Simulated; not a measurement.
# AlSiH₂ (quartet): trial inputs and their diagnosis at scale of all distances = 2.352

5 inputs are run for AlSiH₂ (quartet) as typed; the log has to tell whether the result can be used and what must change.

Method: the settings change from run to run; program: unnamed code, Gaussian basis.

17 further runs of the same task are left out: 15 that didn't finish, 2 set aside as unsound or not needed.

## Step 1: The geometry

The geometry derives from a PBE0/def2-TZVP stationary point (not a proven minimum). All distances are scaled together.

4 atoms, charge 0, spin multiplicity 4.

Atoms are counted from 1 here; the program's logs count them from 0.

No contacts short enough for the rule that draws bonds.

## Step 2: Attempt 1

The input, in.yaml:

```yaml
crystal:
  periodic: [false, false, false]
  atoms:
    - {symbol: Si, position_ang: [0.000000, 0.000000, 2.938420]}
    - {symbol: Al, position_ang: [0.000000, 0.000000, -2.726871]}
    - {symbol: H, position_ang: [0.000000, 3.305665, -4.440655]}
    - {symbol: H, position_ang: [0.000000, -3.305665, -4.440655]}
basis:
  gaussian: {orbitals: STO-3G}
magnetization: {spin_polarized: false, initial_magnetization: 3}
correlation: {method: ccsdtq, electrons: outside_noble_gas, diis_vectors: 4}
```

Started as:

```bash
$ dft run in.yaml --threads 1 --pin off --events-out ev --progress --plain --max-ram 2393MiB
```

The log of the run:

```text
Functional definition: HF
  name "HF"
  cite "Fock, Z. Phys. 61, 126 (1930) doi:10.1007/BF01340294"
  parent pbe
  exchange = exact_x
  correlation = 0
282 factors; integrals over basis functions are off by at most 2.5e-8 eV
mean field evaluation 1: about -14289.0485 eV, gradient 5.9e0 eV
mean field evaluation 2: about -14289.0492 eV, gradient 5.9e0 eV
mean field evaluation 4: about -14289.2996 eV, gradient 6.9e-1 eV
mean field evaluation 8: about -14289.3203 eV, gradient 3.4e-2 eV
mean field evaluation 16: about -14289.3202 eV, gradient 6.3e-5 eV
mean field evaluation 32: about -14289.3182 eV, gradient 2.0e-1 eV
mean field evaluation 64: about -14290.7615 eV, gradient 7.7e-7 eV
mean field evaluation 96: about -14290.7535 eV, gradient 7.8e-7 eV
mean field evaluation 128: about -14290.7548 eV, gradient 2.2e-2 eV
mean field evaluation 160: about -14290.7611 eV, gradient 7.5e-3 eV
mean field evaluation 192: about -14290.7557 eV, gradient 7.7e-7 eV
mean field evaluation 224: about -14289.1817 eV, gradient 3.5e-1 eV
mean field evaluation 256: about -14290.7571 eV, gradient 1.5e-1 eV
mean field evaluation 288: about -14290.7425 eV, gradient 1.8e-3 eV
mean field evaluation 320: about -14289.3169 eV, gradient 4.2e-2 eV
mean field evaluation 352: about -14289.1842 eV, gradient 7.0e-2 eV
mean field evaluation 384: about -14290.7349 eV, gradient 6.9e-1 eV
mean field evaluation 416: about -14290.7420 eV, gradient 1.1e-1 eV
mean field evaluation 448: about -14289.1814 eV, gradient 2.8e-1 eV
mean field evaluation 480: about -14289.2781 eV, gradient 1.4e-3 eV
mean field evaluation 512: about -14286.1231 eV, gradient 5.4e-3 eV
mean field evaluation 544: about -14290.7426 eV, gradient 1.4e-2 eV
mean field evaluation 576: about -14290.7576 eV, gradient 1.2e-1 eV
mean field evaluation 608: about -14290.7557 eV, gradient 6.2e-4 eV
mean field evaluation 640: about -14289.1683 eV, gradient 4.7e-1 eV
mean field evaluation 672: about -14290.7578 eV, gradient 2.0e-2 eV
mean field evaluation 704: about -14290.7444 eV, gradient 2.1e-3 eV
mean field evaluation 736: about -14289.3204 eV, gradient 2.7e-2 eV
mean field evaluation 768: about -14289.1877 eV, gradient 1.7e-3 eV
mean field evaluation 800: about -14290.7578 eV, gradient 3.7e-4 eV
mean field evaluation 832: about -14290.7444 eV, gradient 5.0e-3 eV
mean field evaluation 864: about -14289.3170 eV, gradient 1.8e-3 eV
mean field evaluation 896: about -14289.1236 eV, gradient 5.3e-1 eV
mean field evaluation 928: about -14290.7557 eV, gradient 4.4e-3 eV
mean field evaluation 960: about -14290.7399 eV, gradient 4.4e-1 eV
mean field evaluation 992: about -14289.2783 eV, gradient 1.1e-2 eV
mean field evaluation 1024: about -14289.1445 eV, gradient 1.2e-3 eV
mean field evaluation 1056: about -14290.7493 eV, gradient 4.1e-1 eV
mean field evaluation 1088: about -14290.7402 eV, gradient 1.9e-3 eV
mean field evaluation 1120: about -14289.1688 eV, gradient 5.1e-1 eV
mean field evaluation 1152: about -14290.7557 eV, gradient 7.3e-7 eV
mean field -14290.76150073 eV, -525.1757985259 hartree, gradient 7.6e-7 eV, S^2 3.750000; 35 other end points of the search recorded, 0 dependent functions left out
[... 12 lines left out ...]
determinant -14290.76150073 eV, -525.1757985259 hartree, with singles and doubles -14292.44838635 eV, -525.2377904290 hartree
determinant -14290.75783406 eV, -525.1756637783 hartree, with singles and doubles -14292.44935068 eV, -525.2378258673 hartree
determinant -14290.75782921 eV, -525.1756635999 hartree, with singles and doubles -14292.44934772 eV, -525.2378257585 hartree
determinant -14290.75572354 eV, -525.1755862180 hartree, with singles and doubles -14292.44307486 eV, -525.2375952353 hartree
determinant -14290.75348302 eV, -525.1755038803 hartree, with singles and doubles -14292.44003575 eV, -525.2374835499 hartree
determinant -14290.74826341 eV, -525.1753120633 hartree, with singles and doubles -14292.43462111 eV, -525.2372845658 hartree
determinant -14290.74441940 eV, -525.1751707985 hartree, with singles and doubles -14292.43189313 eV, -525.2371843143 hartree
determinant -14290.74248889 eV, -525.1750998534 hartree, with singles and doubles -14292.42939482 eV, -525.2370925032 hartree
determinant -14290.74023996 eV, -525.1750172069 hartree, with singles and doubles -14292.42640865 eV, -525.2369827635 hartree
determinant -14290.20035320 eV, -525.1551767343 hartree, with singles and doubles -14293.05210753 eV, -525.2599767732 hartree
determinant -14289.32024653 eV, -525.1228334110 hartree, with singles and doubles -14291.21483162 eV, -525.1924581288 hartree
determinant -14289.31685046 eV, -525.1227086075 hartree, with singles and doubles -14291.21228846 eV, -525.1923646692 hartree
determinant -14289.27813017 eV, -525.1212856632 hartree, with singles and doubles -14291.19155383 eV, -525.1916026857 hartree
determinant -14289.18772713 eV, -525.1179634126 hartree, with singles and doubles -14290.76204021 eV, -525.1758183512 hartree
determinant -14289.18427768 eV, -525.1178366476 hartree, with singles and doubles -14290.75983882 eV, -525.1757374517 hartree
determinant -14289.14448870 eV, -525.1163744298 hartree, with singles and doubles -14290.73848937 eV, -525.1749528737 hartree
determinant -14290.20035320 eV, -525.1551767343 hartree, with singles and doubles -14294.10396015 eV, -525.2986316438 hartree
determinant -14289.32024653 eV, -525.1228334110 hartree, with singles and doubles -14294.08765291 eV, -525.2980323639 hartree
determinant -14289.31685047 eV, -525.1227086078 hartree, with singles and doubles -14291.21246146 eV, -525.1923710268 hartree
determinant -14289.31685047 eV, -525.1227086078 hartree, with singles and doubles -14294.08662191 eV, -525.2979944754 hartree
determinant -14289.27813020 eV, -525.1212856641 hartree, with singles and doubles -14291.19161478 eV, -525.1916049254 hartree
determinant -14289.27813020 eV, -525.1212856641 hartree, with singles and doubles -14294.08369729 eV, -525.2978869974 hartree
[... 1 line left out ...]
determinant -14285.77326314 eV, -524.9924841756 hartree, with singles and doubles -14293.16438979 eV, -525.2641030700 hartree
determinant -14285.77326314 eV, -524.9924841756 hartree, with singles and doubles -14294.12324635 eV, -525.2993403985 hartree
unrestricted determinant -14293.03429518 eV, -525.2593221811 hartree, S^2 4.7340
10 core orbitals not correlated: weight in the atoms' cores, before any rotation towards them, 1.000 or more for the frozen orbitals, at most 0.000 for the correlated occupied ones
[... 1 line left out ...]
second order -2.07551064 eV of doubles, -0.00001505 eV of singles
[... 299 lines left out ...]
the amplitudes didn't converge, or were refused; trying again from the screening CCSD amplitudes
[... 299 lines left out ...]
Error: not converged in 300 cycles: update norm 1.135e-2, energy change -1.173e-1 eV, smallest ratio of the change in the update to the step in singles and doubles: 1.3e-1
```

Run time: 2.5 min. Hardware: 1 thread of Arm Neoverse N1, shared host.

**Diagnosis.** The run did not converge. It says: «not converged in 300 cycles: update norm 1.135e-2, energy change -1.173e-1 eV, smallest ratio of the change in the update to the step in singles and doubles: 1.3e-1». 

(Continued in part 2 of 3.)
